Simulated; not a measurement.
PbCl2 (Pnma, No. 62), treated with PBE-D4 (plane waves, PAW).

Settings: plane-wave cutoff 500 eV, 6×10×6 k mesh (along the axes of the cell as run), gaussian smearing 0.02 eV, scalar-relativistic PAW data made under PBE.

Computed at the level's own relaxed cell.

### Question
What does this level give for the equilibrium volume per atom and band gap?

### Answer

- equilibrium volume per atom: 27.29 Å³/atom
- band gap: 3.85 eV (on the SCF k mesh)

Measured, for comparison: band gap 4.86 eV (temperature not stated, not corrected to a static lattice; as tabulated in Jishi et al. (2016), arXiv:1606.03425).

Note: a distance lies near a switch of the dispersion term, which can move the cell.

Spin–orbit coupling is not included; with these elements it can move the gap by several tenths of an eV or more.

The result took about 29 core-minutes (a rough figure).
